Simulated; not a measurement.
YN (rock salt, Fm-3m), plane-wave PAW r²SCAN, all energies at zero smearing, with the estimated change up to a 700 eV cutoff added, with one set of potentials and settings (totals compare only within such a set). Cell of 2 atoms (1 Y, 1 N): -4248.481 eV.

```csv
element,reference phase,E (eV/atom)
Y,"P6_3/mmc, 2 atoms in the cell",-3859.7073
N,"Pa-3, 8 atoms in the cell",-384.8315
```

Formation energy per atom, worked out: (-4248.481 − 1×(-3859.7073) − 1×(-384.8315))/2 = -1.971 eV/atom (-190 kJ per mol of atoms), at 0 K, without zero-point energy or fitted corrections.

Measured, for comparison: ΔH_f (eV/atom) -1.55 [room temperature; 298 K; as given in Rico Friedrich, Stefano Curtarolo, The Journal of Chemical Physics (2024), arXiv:2310.18187] against -1.97. The calculation is for a static lattice.

Symmetry was held in the r²SCAN relaxation. The run is not spin-polarised. The references are the lowest solids computed at this level, not always the standard phases (solids in place of the gases).

Potentials: the later of the program's two PAW sets.
